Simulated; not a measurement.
A run. Input:

Input:
```yaml
crystal:
  lattice:
    - [9.629191795, 0.0, 0.0]
    - [0.0, 3.3515545867, 0.0]
    - [-4.5681752897, 0.0, 14.1074811517]
  atoms:
    - { symbol: Ta, position: [0.477454116, 0.75, 0.1180690065] }
    - { symbol: Ta, position: [0.522545884, 0.25, 0.8819309935] }
    - { symbol: Ta, position: [0.1063519536, 0.75, 0.7975354178] }
    - { symbol: Ta, position: [0.8936480464, 0.25, 0.2024645822] }
    - { symbol: Ta, position: [0.1591374057, 0.75, 0.4590122216] }
    - { symbol: Ta, position: [0.8408625943, 0.25, 0.5409877784] }
    - { symbol: S, position: [0.3738876161, 0.75, 0.9358444788] }
    - { symbol: S, position: [0.6261123839, 0.25, 0.0641555212] }
    - { symbol: S, position: [0.7256114275, 0.75, 0.9000395411] }
    - { symbol: S, position: [0.2743885725, 0.25, 0.0999604589] }
    - { symbol: S, position: [0.5641484568, 0.75, 0.7668617766] }
    - { symbol: S, position: [0.4358515432, 0.25, 0.2331382234] }
    - { symbol: S, position: [0.9139960741, 0.75, 0.085524755] }
    - { symbol: S, position: [0.0860039259, 0.25, 0.914475245] }
    - { symbol: S, position: [0.0922208804, 0.75, 0.2771306363] }
    - { symbol: S, position: [0.9077791196, 0.25, 0.7228693637] }
    - { symbol: S, position: [0.7295911383, 0.75, 0.2459758489] }
    - { symbol: S, position: [0.2704088617, 0.25, 0.7540241511] }
    - { symbol: S, position: [0.6633069799, 0.75, 0.5682832657] }
    - { symbol: S, position: [0.3366930201, 0.25, 0.4317167343] }
    - { symbol: S, position: [0.0393272876, 0.75, 0.5934173062] }
    - { symbol: S, position: [0.9606727124, 0.25, 0.4065826938] }
    - { symbol: S, position: [0.6762129569, 0.75, 0.4314777187] }
    - { symbol: S, position: [0.3237870431, 0.25, 0.5685222813] }
kpoints:
  mp_grid: { grid: [5, 12, 3] }
hamiltonian:
  xc: r2scan
  dispersion: d4
  pseudopotentials: { kind: paw }
scf:
  occupations: { method: gaussian, width: 0.05 }
checkpoint: { read: metal.run }
output: { write_density: true, elf: true, volumetric_format: npy }
basis: { fft_grid_basis: typed }
```

Output (shortened):

```
Pseudopotential: Ta, paw, valence charge 13
Pseudopotential: S, paw, valence charge 6
Functional definition: r2SCAN
Crystal: 24 atoms, lattice volume = 455.287 Å³
Basis set: ecut = 500 eV, 11539 PW (Γ), exchange–correlation on 288×100×480 points (64 copies of the dense FFT grid, shifted against one another)
Bands: 117, of which v1, the nominal top of the filled ones, is band 93 counted from 1 (92 counted from 0)
Symmetry: 4 space group operations
Space group: P21/m (ITA 11), of the structure as read, at distance tolerance 7.7e-5 Å
k-points: 56 of 180
Stability of the state it starts from, as read at its close in the unpolarized treatment …
iter 1 solved again at ethr=1.47e-7 eV; its pass at ethr=3.10e-3 eV (dr2=2.74e-4 eV) is discarded
SCF iter   1: F=—  HF=-75996.098170 eV  |F-HF|=—  |Δ(HF+E_count)|=         —  Δρ=8.14e-7  dr2=4.58e-9  dr2_τ=2.37e-10  ethr=1.47e-7  ⟨swp⟩=4.2  Hψ=47357  notcnv=0
preconditioner: auto → Resta (q_TF=auto, 2.350 Å⁻¹)
SCF iter   2: F=—  HF=-75996.097911 eV  |F-HF|=—  |Δ(HF+E_count)|=   2.59e-4  Δρ=4.30e-7  dr2=1.88e-9  dr2_τ=2.74e-10  ethr=2.46e-12  ⟨swp⟩=8.0  Hψ=26942  notcnv=0
SCF iter   3: F=-75996.097911 eV  HF=-75996.097911 eV  |F-HF|=4.37e-10  |Δ(HF+E_count)|=  1.89e-10  Δρ=2.72e-7  dr2=5.72e-10  dr2_τ=3.23e-11  ethr=1.01e-12  ⟨swp⟩=1.0  Hψ=13396  notcnv=0
SCF 1 converged in 3 iterations: F = -75996.097911 eV  dr2 = 5.72e-10
SCF converged after 3 iterations
Free energy (F): -75996.097911 eV
Harris-Foulkes:  -75996.097911 eV  (|F-HF|=4.37e-10)
Internal energy: -75996.095020 eV  (E = F + TS)
E sigma→0 (E₀):  -75996.096466 eV
Entropy (-TS):   -0.002890 eV (-0.120 meV/atom)
Fermi energy:    9.965549 eV
--- Per-component energies (eV) ---
  E_band       = -1282.211787
  E_kinetic    = 4126.201451
  E_local      = -9928.833429  (includes V_loc(G=0)·N_el)
  E_nonlocal   = 597.298160
  E_hartree    = 3814.011301
  E_xc         = -2882.285481
  E_vxc        = -3037.292859  (∫ρ·V_xc dr)
  E_paw        = -61506.836703  (= ΣΔE_a)
  E_vpaw       = -813.014193  (= ΣTr[D̂ρ^β])
  E_aug_tail   = 0.000517  (compensation charges beyond the density's cutoff)
  E_vtau       = 145.406835  (kinetic-family band-sum trace: ∫τ·v_τ [+ j·A + Jᵃ·Aᵃ] dr)
  E_ewald      = -10206.170252
  E_disp       = -2.967102  (pairwise vdW)
  E_core_change = -6.513483  (= ΣΔE_core)
  E_smearing   = -0.002890  (= −TS)
  E_closure    = 0.000000  (closes the sum)
  Σ components = -75996.097911   (vs F -75996.097911, Δ=0.00e0)
  [band-id]    e_kinetic+e_local+e_nonlocal+2·e_hartree+e_vxc+e_vpaw+e_augmentation_tail+e_vtau = -1282.210917   (vs E_band -1282.211787, Δ=8.70e-4)
--- Band table (eV; the first three rows and the last of 56) ---
  k-point 0: bands = ["-61.3884", "-61.3884", "-61.0258", "-61.0253", "-61.0190", "-61.0185", "-27.1905", "-27.1905", "-27.1899", "-27.1899", "-27.0749", "-27.0749", "-26.9088", "-26.9074", "-26.8823", "-26.8821", "-26.8803", "-26.8786", "-26.8590", …
  k-point 1: bands = ["-61.3884", "-61.3884", "-61.0258", "-61.0253", "-61.0190", "-61.0185", "-27.1905", "-27.1905", "-27.1899", "-27.1899", "-27.0749", "-27.0749", "-26.9088", "-26.9074", "-26.8823", "-26.8821", "-26.8803", "-26.8786", "-26.8590", …
  k-point 2: bands = ["-61.3879", "-61.3879", "-61.0253", "-61.0248", "-61.0185", "-61.0180", "-27.1888", "-27.1887", "-27.1879", "-27.1879", "-27.0890", "-27.0890", "-26.9058", "-26.9045", "-26.8983", "-26.8937", "-26.8808", "-26.8789", "-26.8712", …
  k-point 55: bands = ["-61.3816", "-61.3816", "-61.0185", "-61.0185", "-61.0116", "-61.0116", "-27.2814", "-27.2814", "-27.1652", "-27.1652", "-27.1596", "-27.1596", "-27.1004", "-27.1004", "-27.0753", "-27.0753", "-26.8573", "-26.8573", "-26.8568", …
```

Cost: around 2.3 core-minutes (rough) on shared cores.

Space group P2_1/m. The first step of the workflow began from a Materials Project structure, measured or hypothetical; the Crystallography Open Database files this formula in space group No. 11, but the cells were not matched. Its standing as an ambient phase is unchecked. The cell was relaxed with r²SCAN+D4 under the symmetry of its start; whether a distortion lowers the energy is not shown. The run is not spin-polarised. The measured gap is 0.18 eV (Peierls (charge-density-wave) gap 2Δ*, photoconduction spectrum; not a band gap of the undistorted cell; 0 K or low temperature; as given in V.E. Minakova, V.F. Nasretdinova, S.V. Zaitsev-Zotov, Physica B Condensed Matter (2014), arXiv:1411.0167), which this level misses. Scalar-relativistic: spin–orbit coupling is off unless named, which matters more the heavier the elements.

Potentials: the later of the program's two PAW sets.

The program is a plane-wave DFT code.
